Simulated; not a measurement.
System: zinc-blende CuCl. Method: r²SCAN0 (plane waves, PAW).

Run with plane-wave cutoff 520 eV, 8×8×8 k mesh, Fermi–Dirac smearing 0.01 eV, no spin polarisation, scalar-relativistic PAW data made under PBE.

Results at a series of volumes:

```csv
V (Å³/atom),E − E_lowest (meV/atom),P (GPa)
18.583,11.79,3.56
19.229,1.92,1.39
19.577,0.00,0.39
20.216,1.68,-1.19
20.709,6.96,-2.21
```

**Question.** Estimate the bulk modulus from the pressures at 19.577 and 20.216 Å³/atom, and compare it with a fit to all energies.

**Answer.** B = −V dP/dV. Between V = 19.577 and 20.216 Å³/atom, dP/dV = (-1.19 − (0.39))/(20.216 − 19.577) = -2.47 GPa per Å³/atom; at the midpoint 19.897 Å³/atom this gives B ≈ 49.2 GPa. The third-order Birch–Murnaghan fit gives V0 = 19.725 Å³/atom, B0 = 51.4 GPa, B′ = 5.0, which lies 5 % above that estimate.

Measured, for comparison: bulk modulus 38.1 GPa (temperature not stated, no zero-point or thermal correction; as tabulated in Gopakumar et al. (2017), arXiv:1612.07068); equilibrium volume per atom 19.79 Å³/atom (low temperature, extrapolated to low temperature; as tabulated in arXiv:1206.3780). Computed (rounded) less measured: bulk modulus +35 %, equilibrium volume per atom -0.3 %.

Static lattice: no zero-point or thermal effects.

The program is a quantum-chemistry and plane-wave code.
